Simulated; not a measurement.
# BeLi− (singlet): RKS PBE0, RPA-PBE over a scan of the distance Li1–Be2, aug-cc-pVTZ

How well do these functionals follow the top wave-function level for BeLi− (singlet) over a scan of the distance Li1–Be2?

The runs use an electronic-structure code, Gaussian basis; aug-cc-pVTZ, all electrons in the functionals, frozen cores in the correlation of double hybrids and RPA.

Plan: RKS PBE0, RPA-PBE, at 2.294 Å; 2.663 Å; 2.936 Å; 3.226 Å; 3.620 Å; 4.142 Å; 4.710 Å; 5.368 Å; 6.540 Å; 8.099 Å; 10.155 Å.

44 further runs of the same task are left out: 23 for a known fault of the program, 14 that didn't finish, 7 set aside as unsound or not needed.

**1. What is computed**

The geometry derives from a PBE0/def2-TZVPD stationary point (not a proven minimum). One bond is set to the value named and the two fragments are kept rigid.

2 atoms, charge -1, spin multiplicity 1.

Atoms are counted from 1 here; the program's logs count them from 0.

No contacts short enough for the rule that draws bonds.

No dispersion term is added.

The geometry shown and the zero of energy belong to the point 2.936 Å. The yardstick, FCI, and other wave-function levels (R restricted, U unrestricted, valence and pair active spaces) come from earlier runs.

**2. RKS PBE0, 2.294 Å**

Contents of in.yaml:

```yaml
crystal:
  periodic: [false, false, false]
  atoms:
    - {symbol: Li, position_ang: [0.000000, 0.000000, 0.000000]}
    - {symbol: Be, position_ang: [0.000000, 0.000000, 2.294000]}
basis:
  gaussian: {orbitals: aug-cc-pVTZ}
total_charge: -1
hamiltonian: {xc: {name: PBE0}}
```

The run is started by

```sh
> dft run in.yaml --threads 1 --pin off --events-out ev --progress --plain --max-ram 2393MiB
```

Log:

```text
Functional definition: PBE0
  name "PBE0"
  cite "Adamo & Barone, J. Chem. Phys. 110, 6158 (1999) doi:10.1063/1.478522"
  cite "Perdew, Burke & Ernzerhof, Phys. Rev. Lett. 77, 3865 (1996) doi:10.1103/PhysRevLett.77.3865"
  parent pbe
  parameter a = 0.25
  parameter kappa = 0.804
  parameter beta = 0.06672455060314922
  exchange = (1 - a)*pbe_x(kappa = kappa, mu = beta*pi^2/3) + a*exact_x
  correlation = pbe_c(beta = beta)
340 factors; their error is unknown
mean field evaluation 1: about -599.8267 eV, gradient 1.0e1 eV
mean field evaluation 2: about -596.2113 eV, gradient 2.3e1 eV
mean field evaluation 4: about -602.0039 eV, gradient 3.6e0 eV
mean field evaluation 8: about -602.1941 eV, gradient 1.3e-1 eV
mean field evaluation 16: about -602.1491 eV, gradient 2.5e-4 eV
mean field evaluation 32: about -601.2358 eV, gradient 3.2e-4 eV
mean field -602.14914190 eV, -22.1285728134 hartree, gradient 3.5e-5 eV, S^2 0.000000; 6 other end points of the search recorded, 0 dependent functions left out
reference -602.14916928 eV, -22.1285738195 hartree; 4, 4 occupied and 88, 88 virtual orbitals, 340 factors
Total energy: -602.14916928 eV, -22.1285738195 hartree
```

Wall time 2.3 s (1 thread of Arm Neoverse V2, shared host).

**3. RKS PBE0, 2.663 Å**

Contents of in.yaml:

```yaml
crystal:
  periodic: [false, false, false]
  atoms:
    - {symbol: Li, position_ang: [0.000000, 0.000000, 0.000000]}
    - {symbol: Be, position_ang: [0.000000, 0.000000, 2.663000]}
basis:
  gaussian: {orbitals: aug-cc-pVTZ}
total_charge: -1
hamiltonian: {xc: {name: PBE0}}
```

Same command.

Log:

```text
Functional definition: PBE0
  name "PBE0"
  cite "Adamo & Barone, J. Chem. Phys. 110, 6158 (1999) doi:10.1063/1.478522"
  cite "Perdew, Burke & Ernzerhof, Phys. Rev. Lett. 77, 3865 (1996) doi:10.1103/PhysRevLett.77.3865"
  parent pbe
  parameter a = 0.25
  parameter kappa = 0.804
  parameter beta = 0.06672455060314922
  exchange = (1 - a)*pbe_x(kappa = kappa, mu = beta*pi^2/3) + a*exact_x
  correlation = pbe_c(beta = beta)
340 factors; their error is unknown
mean field evaluation 1: about -600.3834 eV, gradient 9.7e0 eV
mean field evaluation 2: about -596.7311 eV, gradient 2.2e1 eV
mean field evaluation 4: about -602.3737 eV, gradient 2.1e0 eV
mean field evaluation 8: about -602.3918 eV, gradient 1.3e-1 eV
mean field evaluation 16: about -599.2740 eV, gradient 6.4e0 eV
mean field evaluation 32: about -599.9825 eV, gradient 5.8e0 eV
mean field -602.39206711 eV, -22.1375001501 hartree, gradient 7.0e-5 eV, S^2 0.000000; 7 other end points of the search recorded, 0 dependent functions left out
reference -602.39209698 eV, -22.1375012481 hartree; 4, 4 occupied and 88, 88 virtual orbitals, 340 factors
Total energy: -602.39209698 eV, -22.1375012481 hartree
```

It took 2.6 s on 1 thread of Arm Neoverse V2, shared host.

**4. RKS PBE0, 2.936 Å**

Contents of in.yaml:

```yaml
crystal:
  periodic: [false, false, false]
  atoms:
    - {symbol: Li, position_ang: [0.000000, 0.000000, 0.000000]}
    - {symbol: Be, position_ang: [0.000000, 0.000000, 2.936000]}
basis:
  gaussian: {orbitals: aug-cc-pVTZ}
total_charge: -1
hamiltonian: {xc: {name: PBE0}}
```

Same command.

Log:

```text
Functional definition: PBE0
  name "PBE0"
  cite "Adamo & Barone, J. Chem. Phys. 110, 6158 (1999) doi:10.1063/1.478522"
  cite "Perdew, Burke & Ernzerhof, Phys. Rev. Lett. 77, 3865 (1996) doi:10.1103/PhysRevLett.77.3865"
  parent pbe
  parameter a = 0.25
  parameter kappa = 0.804
  parameter beta = 0.06672455060314922
  exchange = (1 - a)*pbe_x(kappa = kappa, mu = beta*pi^2/3) + a*exact_x
  correlation = pbe_c(beta = beta)
340 factors; their error is unknown
mean field evaluation 1: about -600.6020 eV, gradient 9.4e0 eV
mean field evaluation 2: about -596.8140 eV, gradient 2.1e1 eV
mean field evaluation 4: about -602.4429 eV, gradient 1.2e0 eV
mean field evaluation 8: about -602.4211 eV, gradient 2.3e-1 eV
mean field evaluation 16: about -602.4212 eV, gradient 2.2e-5 eV
mean field evaluation 32: about -599.1484 eV, gradient 6.2e0 eV
mean field -602.42116515 eV, -22.1385694834 hartree, gradient 2.2e-5 eV, S^2 0.000000; 3 other end points of the search recorded, 0 dependent functions left out
reference -602.42119670 eV, -22.1385706428 hartree; 4, 4 occupied and 88, 88 virtual orbitals, 340 factors
Total energy: -602.42119670 eV, -22.1385706428 hartree
```

It took 2.6 s on 1 thread of Arm Neoverse V2, shared host.

**5. RKS PBE0, 3.226 Å**

Contents of in.yaml:

```yaml
crystal:
  periodic: [false, false, false]
  atoms:
    - {symbol: Li, position_ang: [0.000000, 0.000000, 0.000000]}
    - {symbol: Be, position_ang: [0.000000, 0.000000, 3.226000]}
basis:
  gaussian: {orbitals: aug-cc-pVTZ}
total_charge: -1
hamiltonian: {xc: {name: PBE0}}
```

Launched as before.

Log:

```text
Functional definition: PBE0
  name "PBE0"
  cite "Adamo & Barone, J. Chem. Phys. 110, 6158 (1999) doi:10.1063/1.478522"
  cite "Perdew, Burke & Ernzerhof, Phys. Rev. Lett. 77, 3865 (1996) doi:10.1103/PhysRevLett.77.3865"
  parent pbe
  parameter a = 0.25
  parameter kappa = 0.804
  parameter beta = 0.06672455060314922
  exchange = (1 - a)*pbe_x(kappa = kappa, mu = beta*pi^2/3) + a*exact_x
  correlation = pbe_c(beta = beta)
340 factors; their error is unknown
mean field evaluation 1: about -600.7651 eV, gradient 9.0e0 eV
mean field evaluation 2: about -596.7399 eV, gradient 2.1e1 eV
mean field evaluation 4: about -602.4364 eV, gradient 6.5e-1 eV
mean field evaluation 8: about -602.3977 eV, gradient 1.6e-2 eV
mean field evaluation 16: about -599.5836 eV, gradient 5.2e0 eV
mean field evaluation 32: about -602.3977 eV, gradient 2.1e-5 eV
mean field -602.39774142 eV, -22.1377086775 hartree, gradient 2.3e-5 eV, S^2 0.000000; 3 other end points of the search recorded, 0 dependent functions left out
reference -602.39777422 eV, -22.1377098827 hartree; 4, 4 occupied and 88, 88 virtual orbitals, 340 factors
Total energy: -602.39777422 eV, -22.1377098827 hartree
```

Wall time 2.2 s (1 thread of Arm Neoverse V2, shared host).

From 2.936 Å: +2.3 kJ/mol.

**6. RKS PBE0, 3.620 Å**

Contents of in.yaml:

```yaml
crystal:
  periodic: [false, false, false]
  atoms:
    - {symbol: Li, position_ang: [0.000000, 0.000000, 0.000000]}
    - {symbol: Be, position_ang: [0.000000, 0.000000, 3.620000]}
basis:
  gaussian: {orbitals: aug-cc-pVTZ}
total_charge: -1
hamiltonian: {xc: {name: PBE0}}
```

Launched as before.

Log:

```text
Functional definition: PBE0
  name "PBE0"
  cite "Adamo & Barone, J. Chem. Phys. 110, 6158 (1999) doi:10.1063/1.478522"
  cite "Perdew, Burke & Ernzerhof, Phys. Rev. Lett. 77, 3865 (1996) doi:10.1103/PhysRevLett.77.3865"
  parent pbe
  parameter a = 0.25
  parameter kappa = 0.804
  parameter beta = 0.06672455060314922
  exchange = (1 - a)*pbe_x(kappa = kappa, mu = beta*pi^2/3) + a*exact_x
  correlation = pbe_c(beta = beta)
340 factors; their error is unknown
mean field evaluation 1: about -600.9329 eV, gradient 8.4e0 eV
mean field evaluation 2: about -596.4347 eV, gradient 2.1e1 eV
mean field evaluation 4: about -602.3799 eV, gradient 3.7e-1 eV
mean field evaluation 8: about -602.3360 eV, gradient 2.0e-1 eV
mean field evaluation 16: about -598.6626 eV, gradient 6.1e0 eV
mean field -602.33609984 eV, -22.1354433910 hartree, gradient 1.4e-5 eV, S^2 0.000000; 0 other end points of the search recorded, 0 dependent functions left out
reference -602.33613416 eV, -22.1354446523 hartree; 4, 4 occupied and 88, 88 virtual orbitals, 340 factors
Total energy: -602.33613416 eV, -22.1354446523 hartree
```

Wall time 0.69 s (1 thread of Arm Neoverse V2, shared host).

From 2.936 Å: +8.2 kJ/mol.

**7. RKS PBE0, 4.142 Å**

Contents of in.yaml:

```yaml
crystal:
  periodic: [false, false, false]
  atoms:
    - {symbol: Li, position_ang: [0.000000, 0.000000, 0.000000]}
    - {symbol: Be, position_ang: [0.000000, 0.000000, 4.142000]}
basis:
  gaussian: {orbitals: aug-cc-pVTZ}
total_charge: -1
hamiltonian: {xc: {name: PBE0}}
```

Launched as before.

Log:

```text
Functional definition: PBE0
  name "PBE0"
  cite "Adamo & Barone, J. Chem. Phys. 110, 6158 (1999) doi:10.1063/1.478522"
  cite "Perdew, Burke & Ernzerhof, Phys. Rev. Lett. 77, 3865 (1996) doi:10.1103/PhysRevLett.77.3865"
  parent pbe
  parameter a = 0.25
  parameter kappa = 0.804
  parameter beta = 0.06672455060314922
  exchange = (1 - a)*pbe_x(kappa = kappa, mu = beta*pi^2/3) + a*exact_x
  correlation = pbe_c(beta = beta)
340 factors; their error is unknown
mean field evaluation 1: about -601.0964 eV, gradient 7.7e0 eV
mean field evaluation 2: about -595.6622 eV, gradient 2.1e1 eV
mean field evaluation 4: about -602.2916 eV, gradient 5.4e-1 eV
mean field evaluation 8: about -602.2503 eV, gradient 5.3e-2 eV
mean field evaluation 16: about -598.2710 eV, gradient 6.2e0 eV
mean field -602.25035006 eV, -22.1322921446 hartree, gradient 4.4e-5 eV, S^2 0.000000; 0 other end points of the search recorded, 0 dependent functions left out
reference -602.25038647 eV, -22.1322934827 hartree; 4, 4 occupied and 88, 88 virtual orbitals, 340 factors
Total energy: -602.25038647 eV, -22.1322934827 hartree
```

Run time: 0.75 s. Hardware: 1 thread of Arm Neoverse V2, shared host.

From 2.936 Å: +16.5 kJ/mol.

**8. RKS PBE0, 4.710 Å**

Contents of in.yaml:

```yaml
crystal:
  periodic: [false, false, false]
  atoms:
    - {symbol: Li, position_ang: [0.000000, 0.000000, 0.000000]}
    - {symbol: Be, position_ang: [0.000000, 0.000000, 4.710000]}
basis:
  gaussian: {orbitals: aug-cc-pVTZ}
total_charge: -1
hamiltonian: {xc: {name: PBE0}}
```

The command is unchanged.

Log:

```text
Functional definition: PBE0
  name "PBE0"
  cite "Adamo & Barone, J. Chem. Phys. 110, 6158 (1999) doi:10.1063/1.478522"
  cite "Perdew, Burke & Ernzerhof, Phys. Rev. Lett. 77, 3865 (1996) doi:10.1103/PhysRevLett.77.3865"
  parent pbe
  parameter a = 0.25
  parameter kappa = 0.804
  parameter beta = 0.06672455060314922
  exchange = (1 - a)*pbe_x(kappa = kappa, mu = beta*pi^2/3) + a*exact_x
  correlation = pbe_c(beta = beta)
340 factors; their error is unknown
mean field evaluation 1: about -601.2175 eV, gradient 7.1e0 eV
mean field evaluation 2: about -594.3091 eV, gradient 2.1e1 eV
mean field evaluation 4: about -602.2105 eV, gradient 7.1e-1 eV
mean field evaluation 8: about -602.1735 eV, gradient 4.8e-2 eV
mean field evaluation 16: about -597.8478 eV, gradient 6.6e0 eV
mean field evaluation 32: about -600.8671 eV, gradient 2.8e0 eV
mean field -602.17353350 eV, -22.1294691882 hartree, gradient 1.1e-5 eV, S^2 0.000000; 2 other end points of the search recorded, 0 dependent functions left out
reference -602.17357178 eV, -22.1294705949 hartree; 4, 4 occupied and 88, 88 virtual orbitals, 340 factors
Total energy: -602.17357178 eV, -22.1294705949 hartree
```

Run time: 1.2 s. Hardware: 1 thread of Arm Neoverse V2, shared host.

From 2.936 Å: +23.9 kJ/mol.

**9. RKS PBE0, 5.368 Å**

Contents of in.yaml:

```yaml
crystal:
  periodic: [false, false, false]
  atoms:
    - {symbol: Li, position_ang: [0.000000, 0.000000, 0.000000]}
    - {symbol: Be, position_ang: [0.000000, 0.000000, 5.368000]}
basis:
  gaussian: {orbitals: aug-cc-pVTZ}
total_charge: -1
hamiltonian: {xc: {name: PBE0}}
```

The command is unchanged.

Log:

```text
Functional definition: PBE0
  name "PBE0"
  cite "Adamo & Barone, J. Chem. Phys. 110, 6158 (1999) doi:10.1063/1.478522"
  cite "Perdew, Burke & Ernzerhof, Phys. Rev. Lett. 77, 3865 (1996) doi:10.1103/PhysRevLett.77.3865"
  parent pbe
  parameter a = 0.25
  parameter kappa = 0.804
  parameter beta = 0.06672455060314922
  exchange = (1 - a)*pbe_x(kappa = kappa, mu = beta*pi^2/3) + a*exact_x
  correlation = pbe_c(beta = beta)
340 factors; their error is unknown
mean field evaluation 1: about -601.3046 eV, gradient 6.7e0 eV
mean field evaluation 2: about -592.4506 eV, gradient 2.2e1 eV
mean field evaluation 4: about -602.1442 eV, gradient 7.3e-1 eV
mean field evaluation 8: about -602.1087 eV, gradient 1.9e-1 eV
mean field evaluation 16: about -595.5870 eV, gradient 1.2e1 eV
mean field evaluation 32: about -599.9837 eV, gradient 3.8e0 eV
mean field -602.10872611 eV, -22.1270875607 hartree, gradient 2.0e-5 eV, S^2 0.000000; 2 other end points of the search recorded, 0 dependent functions left out
reference -602.10876601 eV, -22.1270890269 hartree; 4, 4 occupied and 88, 88 virtual orbitals, 340 factors
Total energy: -602.10876601 eV, -22.1270890269 hartree
```

It took 1.1 s on 1 thread of Arm Neoverse V2, shared host.

From 2.936 Å: +30.1 kJ/mol.

**10. RKS PBE0, 6.540 Å**

Contents of in.yaml:

```yaml
crystal:
  periodic: [false, false, false]
  atoms:
    - {symbol: Li, position_ang: [0.000000, 0.000000, 0.000000]}
    - {symbol: Be, position_ang: [0.000000, 0.000000, 6.540000]}
basis:
  gaussian: {orbitals: aug-cc-pVTZ}
total_charge: -1
hamiltonian: {xc: {name: PBE0}}
```

Launched as before.

Log:

```text
Functional definition: PBE0
  name "PBE0"
  cite "Adamo & Barone, J. Chem. Phys. 110, 6158 (1999) doi:10.1063/1.478522"
  cite "Perdew, Burke & Ernzerhof, Phys. Rev. Lett. 77, 3865 (1996) doi:10.1103/PhysRevLett.77.3865"
  parent pbe
  parameter a = 0.25
  parameter kappa = 0.804
  parameter beta = 0.06672455060314922
  exchange = (1 - a)*pbe_x(kappa = kappa, mu = beta*pi^2/3) + a*exact_x
  correlation = pbe_c(beta = beta)
340 factors; their error is unknown
mean field evaluation 1: about -601.3782 eV, gradient 6.3e0 eV
mean field evaluation 2: about -589.7730 eV, gradient 2.1e1 eV
mean field evaluation 4: about -602.0804 eV, gradient 4.5e-1 eV
mean field evaluation 8: about -602.0404 eV, gradient 4.4e-2 eV
mean field evaluation 16: about -593.2465 eV, gradient 1.5e1 eV
mean field -602.04046992 eV, -22.1245791917 hartree, gradient 3.8e-5 eV, S^2 0.000000; 1 other end points of the search recorded, 0 dependent functions left out
reference -602.04051167 eV, -22.1245807263 hartree; 4, 4 occupied and 88, 88 virtual orbitals, 340 factors
Total energy: -602.04051167 eV, -22.1245807263 hartree
```

Wall time 0.81 s (1 thread of Arm Neoverse V2, shared host).

From 2.936 Å: +36.7 kJ/mol.

**11. RKS PBE0, 8.099 Å**

Contents of in.yaml:

```yaml
crystal:
  periodic: [false, false, false]
  atoms:
    - {symbol: Li, position_ang: [0.000000, 0.000000, 0.000000]}
    - {symbol: Be, position_ang: [0.000000, 0.000000, 8.099000]}
basis:
  gaussian: {orbitals: aug-cc-pVTZ}
total_charge: -1
hamiltonian: {xc: {name: PBE0}}
```

Launched as before.

Log:

```text
Functional definition: PBE0
  name "PBE0"
  cite "Adamo & Barone, J. Chem. Phys. 110, 6158 (1999) doi:10.1063/1.478522"
  cite "Perdew, Burke & Ernzerhof, Phys. Rev. Lett. 77, 3865 (1996) doi:10.1103/PhysRevLett.77.3865"
  parent pbe
  parameter a = 0.25
  parameter kappa = 0.804
  parameter beta = 0.06672455060314922
  exchange = (1 - a)*pbe_x(kappa = kappa, mu = beta*pi^2/3) + a*exact_x
  correlation = pbe_c(beta = beta)
340 factors; their error is unknown
mean field evaluation 1: about -601.4120 eV, gradient 6.1e0 eV
mean field evaluation 2: about -588.9327 eV, gradient 2.1e1 eV
mean field evaluation 4: about -602.0197 eV, gradient 1.2e0 eV
mean field evaluation 8: about -602.0039 eV, gradient 2.0e-1 eV
mean field evaluation 16: about -602.0040 eV, gradient 7.3e-5 eV
mean field evaluation 32: about -599.3533 eV, gradient 1.3e1 eV
mean field -602.00397858 eV, -22.1232381598 hartree, gradient 2.6e-6 eV, S^2 0.000000; 1 other end points of the search recorded, 0 dependent functions left out
reference -602.00402207 eV, -22.1232397580 hartree; 4, 4 occupied and 88, 88 virtual orbitals, 340 factors
Total energy: -602.00402207 eV, -22.1232397580 hartree
```

Wall time 0.81 s (1 thread of Arm Neoverse V2, shared host).

From 2.936 Å: +40.3 kJ/mol.

**12. RKS PBE0, 10.155 Å**

Contents of in.yaml:

```yaml
crystal:
  periodic: [false, false, false]
  atoms:
    - {symbol: Li, position_ang: [0.000000, 0.000000, 0.000000]}
    - {symbol: Be, position_ang: [0.000000, 0.000000, 10.155000]}
basis:
  gaussian: {orbitals: aug-cc-pVTZ}
total_charge: -1
hamiltonian: {xc: {name: PBE0}}
```

Launched as before.

Log:

```text
Functional definition: PBE0
  name "PBE0"
  cite "Adamo & Barone, J. Chem. Phys. 110, 6158 (1999) doi:10.1063/1.478522"
  cite "Perdew, Burke & Ernzerhof, Phys. Rev. Lett. 77, 3865 (1996) doi:10.1103/PhysRevLett.77.3865"
  parent pbe
  parameter a = 0.25
  parameter kappa = 0.804
  parameter beta = 0.06672455060314922
  exchange = (1 - a)*pbe_x(kappa = kappa, mu = beta*pi^2/3) + a*exact_x
  correlation = pbe_c(beta = beta)
340 factors; their error is unknown
mean field evaluation 1: about -601.4265 eV, gradient 6.0e0 eV
mean field evaluation 2: about -588.2009 eV, gradient 2.1e1 eV
mean field evaluation 4: about -589.8277 eV, gradient 1.8e1 eV
mean field evaluation 8: about -601.8927 eV, gradient 2.3e0 eV
mean field evaluation 16: about -601.9977 eV, gradient 2.6e-5 eV
mean field evaluation 32: about -601.9868 eV, gradient 2.9e-1 eV
mean field -601.99769870 eV, -22.1230073785 hartree, gradient 7.3e-6 eV, S^2 0.000000; 1 other end points of the search recorded, 0 dependent functions left out
reference -601.99774522 eV, -22.1230090882 hartree; 4, 4 occupied and 88, 88 virtual orbitals, 340 factors
Total energy: -601.99774522 eV, -22.1230090882 hartree
```

Run time: 1.4 s. Hardware: 1 thread of Arm Neoverse V2, shared host.

From 2.936 Å: +40.9 kJ/mol.

**13. RPA-PBE, 2.294 Å**

Contents of in.yaml:

```yaml
crystal:
  periodic: [false, false, false]
  atoms:
    - {symbol: Li, position_ang: [0.000000, 0.000000, 0.000000]}
    - {symbol: Be, position_ang: [0.000000, 0.000000, 2.294000]}
basis:
  gaussian: {orbitals: aug-cc-pVTZ}
total_charge: -1
magnetization: {spin_polarized: true, initial_magnetization: 0}
hamiltonian: {xc: {name: PBE}}
correlation: {method: rpa, electrons: outside_noble_gas}
```

Same command.

Log, shortened:

```text
Functional definition: PBE
  name "PBE"
  cite "Perdew, Burke & Ernzerhof, Phys. Rev. Lett. 77, 3865 (1996) doi:10.1103/PhysRevLett.77.3865"
  parent pbe
[...]
501 factors; integrals over basis functions are off by at most 6.9e-4 eV
[...]
mean field -602.07480291 eV, -22.1258409060 hartree, gradient 1.6e-8 eV, S^2 0.692053; 27 other end points of the search recorded, 0 dependent functions left out
2 core orbitals not correlated: weight in the atoms' cores, before any rotation towards them, 1.000 or more for the frozen orbitals, at most 0.000 for the correlated occupied ones
reference -598.26182358 eV, -21.9857165003 hartree; 2, 2 occupied and 88, 88 virtual orbitals, 501 factors
Total energy: -602.37116814 eV, -22.1367321272 hartree
```

It took 40 s on 1 thread of Arm Neoverse V2, shared host.

From the report: ⟨S²⟩ of the determinant 0.692 (pure singlet: 0.00). The determinant is far from a pure spin state, so its energy mixes those of several spin states (harmless only where they are near-degenerate, as at dissociation).

**14. RPA-PBE, 2.663 Å**

Changes to in.yaml since step 13:

```diff
@@ -4,3 +4,3 @@
     - {symbol: Li, position_ang: [0.000000, 0.000000, 0.000000]}
-    - {symbol: Be, position_ang: [0.000000, 0.000000, 2.294000]}
+    - {symbol: Be, position_ang: [0.000000, 0.000000, 2.663000]}
 basis:
```

Same command.

Log, shortened:

```text
Functional definition: PBE
  name "PBE"
  cite "Perdew, Burke & Ernzerhof, Phys. Rev. Lett. 77, 3865 (1996) doi:10.1103/PhysRevLett.77.3865"
  parent pbe
[...]
501 factors; integrals over basis functions are off by at most 9.6e-4 eV
[...]
mean field -602.24369123 eV, -22.1320474371 hartree, gradient 2.7e-8 eV, S^2 0.514977; 17 other end points of the search recorded, 0 dependent functions left out
2 core orbitals not correlated: weight in the atoms' cores, before any rotation towards them, 1.000 or more for the frozen orbitals, at most 0.000 for the correlated occupied ones
reference -598.80258899 eV, -22.0055892624 hartree; 2, 2 occupied and 88, 88 virtual orbitals, 501 factors
Total energy: -602.63349525 eV, -22.1463724706 hartree
```

Run time: 22 s. Hardware: 1 thread of Arm Neoverse V2, shared host.

From the report: ⟨S²⟩ of the determinant 0.515 (pure singlet: 0.00). The determinant is far from a pure spin state, so its energy mixes those of several spin states (harmless only where they are near-degenerate, as at dissociation).

**15. RPA-PBE, 2.936 Å**

Changes to in.yaml since step 14:

```diff
@@ -4,3 +4,3 @@
     - {symbol: Li, position_ang: [0.000000, 0.000000, 0.000000]}
-    - {symbol: Be, position_ang: [0.000000, 0.000000, 2.663000]}
+    - {symbol: Be, position_ang: [0.000000, 0.000000, 2.936000]}
 basis:
```

The command is unchanged.

Log, shortened:

```text
Functional definition: PBE
  name "PBE"
  cite "Perdew, Burke & Ernzerhof, Phys. Rev. Lett. 77, 3865 (1996) doi:10.1103/PhysRevLett.77.3865"
  parent pbe
[...]
503 factors; integrals over basis functions are off by at most 7.7e-4 eV
[...]
mean field -602.24336429 eV, -22.1320354224 hartree, gradient 2.0e-6 eV, S^2 0.420919; 16 other end points of the search recorded, 0 dependent functions left out
2 core orbitals not correlated: weight in the atoms' cores, before any rotation towards them, 1.000 or more for the frozen orbitals, at most 0.000 for the correlated occupied ones
reference -598.77460211 eV, -22.0045607634 hartree; 2, 2 occupied and 88, 88 virtual orbitals, 503 factors
Total energy: -602.65485598 eV, -22.1471574633 hartree
```

Run time: 23 s. Hardware: 1 thread of Arm Neoverse V2, shared host.

From the report: ⟨S²⟩ of the determinant 0.421 (pure singlet: 0.00).

(Continued in part 2 of 2.)
